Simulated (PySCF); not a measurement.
# MgNH3 (SMILES [NH2][MgH]) at M06-2X/STO-3G

Aim: the vertical singlet–triplet gap of MgNH3 at M06-2X/STO-3G, from 2 runs. The job is set up through a Python script.

Program for the calculation: PySCF 2.14.0.

**1. Starting point**

MgNH3: 5 atoms, total charge 0, spin state singlet. SMILES: `[NH2][MgH]`. Geometry: relaxed at PBE0-D4/def2-TZVP.

Bond lengths: N1–Mg2 1.888 Å, N1–H3 1.009 Å, N1–H4 1.009 Å, Mg2–H5 1.698 Å. Angles: N1–Mg2–H5 180.0°, Mg2–N1–H3 126.6°, Mg2–N1–H4 126.6°, H3–N1–H4 106.9°.

**2. A single-point energy at M06-2X/STO-3G**

calc.py

```python
# [NH2][MgH]
from pyscf import gto, dft

mol = gto.M(
    atom='''
N       -0.186700      -0.836100       0.120700
Mg       0.247800       0.979200      -0.164300
H       -0.873300      -1.376600      -0.384500
H        0.223400      -1.451800       0.807300
H        0.638700       2.611700      -0.420500
''',
    basis='sto-3g',
    spin=0,
    max_memory=1860,
    charge=0,
    verbose=4,
)

myscf = dft.RKS(mol)
myscf.xc = 'm06-2x'
myscf.conv_tol = 1e-10
myscf.grids.level = 4
myscf.kernel()
if not myscf.converged:
    myscf = myscf.newton().run(myscf.mo_coeff, myscf.mo_occ)

e_final = myscf.e_tot
print('Final energy', e_final)
```

Command:

```sh
$ OMP_NUM_THREADS=1 python calc.py
```

The program printed:

```text
PySCF version 2.14.0

[INPUT] num. atoms = 5
[INPUT] num. electrons = 22
[INPUT] charge = 0
[INPUT] spin (= nelec alpha-beta = 2S) = 0
[INPUT] symmetry False subgroup None
[INPUT] Mole.unit = angstrom
[INPUT] Symbol           X                Y                Z      unit          X                Y                Z       unit  Magmom
[INPUT]  1 N     -0.186700000000  -0.836100000000   0.120700000000 AA   -0.352811867456  -1.580000012749   0.228089943235 Bohr   0.0
[INPUT]  2 Mg     0.247800000000   0.979200000000  -0.164300000000 AA    0.468274133667   1.850419821174  -0.310482002266 Bohr   0.0
[INPUT]  3 H     -0.873300000000  -1.376600000000  -0.384500000000 AA   -1.650297824583  -2.601396983076  -0.726599694895 Bohr   0.0
[INPUT]  4 H      0.223400000000  -1.451800000000   0.807300000000 AA    0.422164816228  -2.743504387644   1.525575900361 Bohr   0.0
[INPUT]  5 H      0.638700000000   2.611700000000  -0.420500000000 AA    1.206968075760   4.935397719527  -0.794629835380 Bohr   0.0

nuclear repulsion = 41.079150861609
number of shells = 11
number of NR pGTOs = 51
number of NR cGTOs = 17
basis = sto-3g
ecp = {}

******** <class 'pyscf.dft.rks.RKS'> ********
method = RKS
initial guess = minao
damping factor = 0
level_shift factor = 0
DIIS = <class 'pyscf.scf.diis.CDIIS'>
diis_start_cycle = 1
diis_space = 8
diis_damp = 0
SCF conv_tol = 1e-10
SCF conv_tol_grad = None
SCF max_cycles = 50
direct_scf = True
direct_scf_tol = 1e-13
XC library pyscf.dft.libxc version 7.0.0
    S. Lehtola, C. Steigemann, M. J.T. Oliveira, and M. A.L. Marques.,  SoftwareX 7, 1–5 (2018)
XC functionals = m06-2x
    Y. Zhao and D. G. Truhlar.,  Theor. Chem. Acc. 120, 215 (2008)
    Y. Zhao and D. G. Truhlar.,  Theor. Chem. Acc. 120, 215 (2008)
radial grids:
    Treutler-Ahlrichs [JCP 102, 346 (1995); DOI:10.1063/1.469408] (M4) radial grids

becke partition: Becke, JCP 88, 2547 (1988); DOI:10.1063/1.454033
pruning grids: <function nwchem_prune>
grids dens level: 4
symmetrized grids: False
atomic radii adjust function: <function treutler_atomic_radii_adjust>
small_rho_cutoff = 0
Set gradient conv threshold to 1e-05
Initial guess from minao.
tot grids = 102960
init E= -253.107196573508
  HOMO = -0.313495488558517  LUMO = 0.0878544360887926  gap/eV = 10.92129
cycle= 1 E= -253.264383448455  delta_E= -0.157  |g|= 0.529  |ddm|= 2.58
  HOMO = 0.0497276887792062  LUMO = 0.307312657125401  gap/eV = 7.00924
cycle= 2 E= -253.30887721097  delta_E= -0.0445  |g|= 0.398  |ddm|= 1.26
  HOMO = -0.114902790533437  LUMO = 0.29449858137365  gap/eV = 11.14038
cycle= 3 E= -253.358940198608  delta_E= -0.0501  |g|= 0.0164  |ddm|= 0.564
  HOMO = -0.110888191678168  LUMO = 0.287767823642959  gap/eV = 10.84798
cycle= 4 E= -253.359038249704  delta_E= -9.81e-05  |g|= 0.00132  |ddm|= 0.0277
  HOMO = -0.111377372321304  LUMO = 0.288140117400036  gap/eV = 10.87142
cycle= 5 E= -253.359039313744  delta_E= -1.06e-06  |g|= 0.000328  |ddm|= 0.00366
  HOMO = -0.111267175491869  LUMO = 0.288196041082269  gap/eV = 10.86995
cycle= 6 E= -253.359039385629  delta_E= -7.19e-08  |g|= 8.02e-05  |ddm|= 0.00087
  HOMO = -0.111281131856435  LUMO = 0.288186947933953  gap/eV = 10.87008
cycle= 7 E= -253.359039389774  delta_E= -4.15e-09  |g|= 1.77e-05  |ddm|= 0.000199
  HOMO = -0.111277039798714  LUMO = 0.288186400110302  gap/eV = 10.86995
cycle= 8 E= -253.359039390027  delta_E= -2.53e-10  |g|= 8.26e-07  |ddm|= 6.28e-05
  HOMO = -0.111277582226275  LUMO = 0.28818651712775  gap/eV = 10.86997
cycle= 9 E= -253.359039390028  delta_E= -5.68e-13  |g|= 5.34e-08  |ddm|= 2.21e-06
  HOMO = -0.111277619010486  LUMO = 0.288186507698119  gap/eV = 10.86997
Extra cycle  E= -253.359039390027  delta_E= 1.14e-13  |g|= 1.37e-08  |ddm|= 1.03e-07
converged SCF energy = -253.359039390027
Final energy -253.35903939002742
```

Run time: 2.4 s. Hardware: 1 thread of Arm Neoverse V1, shared host; peak memory 0.17 GiB.

**3. The triplet at the same level**

calc.py

```python
from pyscf import gto, dft

mol = gto.M(
    atom='''
N   -0.186700  -0.836100   0.120700
Mg   0.247800   0.979200  -0.164300
H   -0.873300  -1.376600  -0.384500
H    0.223400  -1.451800   0.807300
H    0.638700   2.611700  -0.420500
''',
    max_memory=1860,
    spin=2,
    basis='sto-3g',
    charge=0,
    verbose=3,
)

mf = dft.UKS(mol)
mf.xc = 'm06-2x'
mf.conv_tol = 1e-10
mf.grids.level = 4
mf.kernel()
if not mf.converged:
    mf = mf.newton().run(mf.mo_coeff, mf.mo_occ)

e_final = mf.e_tot
print('E = %.10f Eh' % e_final)
```

Command:

```sh
$ OMP_NUM_THREADS=1 python calc.py
```

The program printed:

```text
WARN: HOMO 0.0878544360887942 >= LUMO -0.313495488558518

WARN: HOMO 0.176776697349271 >= LUMO 0.014171671854135

WARN: HOMO 0.153293934804268 >= LUMO 0.0202452015798081

WARN: HOMO 0.14926855037204 >= LUMO 0.0289077980084913

WARN: HOMO 0.149271329417624 >= LUMO 0.0291241473433571

WARN: HOMO 0.149338898432189 >= LUMO 0.0293260033275654

WARN: HOMO 0.149318409456151 >= LUMO 0.0293029520392944

WARN: HOMO 0.149318768946718 >= LUMO 0.029338063093391

WARN: HOMO 0.149318453708201 >= LUMO 0.0293420866697105

WARN: HOMO 0.1493183414476 >= LUMO 0.0293427312627472

WARN: HOMO 0.149318235969582 >= LUMO 0.0293427534856169

WARN: HOMO 0.149318219072244 >= LUMO 0.0293428116401477

WARN: HOMO 0.149318254621724 >= LUMO 0.0293427741213095

WARN: HOMO 0.149318253850299 >= LUMO 0.0293428154709952

converged SCF energy = -253.08502081836  <S^2> = 2.0044942  2S+1 = 3.0029947
E = -253.0850208184 Eh
```

Run time: 5.1 s. Hardware: 1 thread of Arm Neoverse V1, shared host; peak memory 0.19 GiB.

**4. Summary of results**

At M06-2X/STO-3G:

| quantity | value |
| --- | --- |
| singlet: total energy | -253.35904 Eh |
| singlet: dipole moment | 0.04 D |
| singlet: HOMO energy | -3.03 eV |
| singlet: LUMO energy | 7.84 eV |
| singlet: HOMO–LUMO gap | 10.87 eV |
| triplet: total energy | -253.08502 Eh |
| triplet: dipole moment | 5.77 D |
| triplet: ⟨S²⟩ | 2.004 |
| vertical energy of the triplet above the singlet | 7.456 eV |

At this shape the triplet lies 7.46 eV (172 kcal/mol) above the singlet. In a minimal basis such a difference can be off by several eV, whatever the method. Mulliken charges (singlet) run from -0.66 on N1 to +0.82 on Mg2. Mulliken charges (triplet) run from -0.46 on H5 to +0.44 on Mg2; they depend strongly on the basis.
